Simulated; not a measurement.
# PH₄+ (triplet): inputs that go wrong

3 inputs are run for PH₄+ (triplet) as typed; the log has to tell whether the result can be used and what must change.

Program: an electronic-structure code, Gaussian basis. Level of theory: the settings change from run to run. These are calculated values, not measurements.

22 further runs of the same task are left out: 9 that didn't finish, 13 set aside as unsound or not needed.

## 1. The geometry

The geometry is a PBE0/def2-TZVP stationary point (not a proven minimum) of the parent state, kept for this charge and spin.

5 atoms, charge 1, spin multiplicity 3.

Atoms are counted from 1 here; the program's logs count them from 0.

Bond lengths: P1–H2 1.519 Å, P1–H3 1.410 Å, P1–H4 1.410 Å, P1–H5 1.519 Å. Angles: H2–P1–H3 92.8°, H2–P1–H4 92.8°, H2–P1–H5 171.2°, H3–P1–H4 99.8°, H3–P1–H5 92.8°, H4–P1–H5 92.8°.

## 2. Try 1

The input, in.yaml:

```yaml
crystal:
  periodic: [false, false, false]
  atoms:
    - {symbol: P, position_ang: [0.045627, 0.000000, 0.000000]}
    - {symbol: H, position_ang: [0.161577, 0.000000, -1.514668]}
    - {symbol: H, position_ang: [-0.862630, 1.078238, 0.000000]}
    - {symbol: H, position_ang: [-0.862630, -1.078238, 0.000000]}
    - {symbol: H, position_ang: [0.161577, 0.000000, 1.514668]}
basis:
  gaussian: {orbitals: 6-31G}
total_charge: 1
magnetization: {spin_polarized: false, initial_magnetization: 2}
hamiltonian: {pseudopotentials: {relativity: none}}
correlation: {active_space: {window: {electrons: 2, orbitals: 4}}}
scf: {max_iter: 3}
```

Launch:

```bash
dft run in.yaml --threads 1 --pin off --events-out ev --progress --plain --max-ram 2393MiB
```

What it wrote:

```text
Error: invalid value for `basis.gaussian`: such a run doesn't read scf.max_iter; remove what it names
```

Wall time 0.03 s (1 thread of Arm Neoverse V1, shared host).

Diagnosis: The run was refused. The input holds a key that the program doesn't read here. To mend it, remove it or spell it as the reference does.

## 3. Try 2

The input, in.yaml:

```yaml
crystal:
  periodic: [false, false, false]
  atoms:
    - {symbol: P, position_ang: [0.045627, 0.000000, 0.000000]}
    - {symbol: H, position_ang: [0.161577, 0.000000, -1.514668]}
    - {symbol: H, position_ang: [-0.862630, 1.078238, 0.000000]}
    - {symbol: H, position_ang: [-0.862630, -1.078238, 0.000000]}
    - {symbol: H, position_ang: [0.161577, 0.000000, 1.514668]}
basis:
  gaussian: {orbitals: 6-31G}
total_charge: 1
magnetization: {spin_polarized: false, initial_magnetization: 2}
correlation: {method: fic_mrcisd_q, electrons: outside_noble_gas, active_space: {window: {electrons: 4, orbitals: 4}, states: [{multiplicity: 3, weights: [1, 1]}], root: 2}}
accuracy: high
```

Same command.

What it wrote:

```text
Error: the active space averages no state 2, counted from zero
```

It took 0.03 s on 1 thread of Arm Neoverse V1, shared host.

What is wrong: The run was refused. The root asked for lies beyond the states averaged. Cure: average more states or name a lower root.

## 4. Try 3

The input, in.yaml:

```yaml
crystal:
  periodic: [false, false, false]
  atoms:
    - {symbol: P, position_ang: [0.045627, 0.000000, 0.000000]}
    - {symbol: H, position_ang: [0.161577, 0.000000, -1.514668]}
    - {symbol: H, position_ang: [-0.862630, 1.078238, 0.000000]}
    - {symbol: H, position_ang: [-0.862630, -1.078238, 0.000000]}
    - {symbol: H, position_ang: [0.161577, 0.000000, 1.514668]}
basis:
  gaussian: {orbitals: 6-31G}
total_charge: 1
magnetization: {spin_polarized: true, initial_magnetization: 2}
correlation: {method: ccsdt_q_b, electrons: all}
output: {forces: true}
```

The command is unchanged.

What it wrote:

```text
Functional definition: HF
  name "HF"
  cite "Fock, Z. Phys. 61, 126 (1930) doi:10.1007/BF01340294"
  parent pbe
  exchange = exact_x
  correlation = 0
450 factors; integrals over basis functions are off by at most 1.5e-7 eV
mean field evaluation 1: about -9317.9798 eV, gradient 7.3e0 eV
mean field evaluation 2: about -9317.9850 eV, gradient 7.3e0 eV
mean field evaluation 4: about -9318.6373 eV, gradient 1.0e0 eV
mean field evaluation 8: about -9318.6573 eV, gradient 4.3e-3 eV
mean field evaluation 16: about -9317.7102 eV, gradient 4.9e0 eV
mean field evaluation 32: about -9316.8131 eV, gradient 4.3e-3 eV
mean field evaluation 64: about -9316.0009 eV, gradient 2.6e-4 eV
mean field -9318.65729774 eV, -342.4543392792 hartree, gradient 7.7e-6 eV, S^2 2.052383; 4 other end points of the search recorded, 0 dependent functions left out
determinant -9318.65729774 eV, -342.4543392792 hartree, with singles and doubles -9321.11956368 eV, -342.5448258834 hartree
determinant -9316.81307303 eV, -342.3865652711 hartree, with singles and doubles -9319.11510560 eV, -342.4711634076 hartree
determinant -9316.00092445 eV, -342.3567193615 hartree, with singles and doubles -9318.37947856 eV, -342.4441296127 hartree
reference -9318.65729774 eV, -342.4543392792 hartree; 10, 8 occupied and 11, 13 virtual orbitals, 450 factors
Error: the run needs more than the 2.33 GiB of memory given, because the steps of its equations don't fit beside its arrays
refused for memory
```

Run time: 44 s. Hardware: 1 thread of Arm Neoverse V1, shared host; peak memory 0.77 GiB.

What is wrong: The program refused it for memory. The method needs more than --max-ram allows. Cure: a smaller space or basis, or more memory.

## 5. How the runs ended

```
try                    level          ended                                                     cause    time
  1        CASSCF(2,4)/6-31G        refused  the input holds a key that the program doesn't read here  0.03 s
  2      MRCISD+Q(4,4)/6-31G        refused        the root asked for lies beyond the states averaged  0.03 s
  3  CCSDT(Q)/B on UHF/6-31G  out of memory               the method needs more than --max-ram allows    44 s
```

2 refused, 1 out of memory.
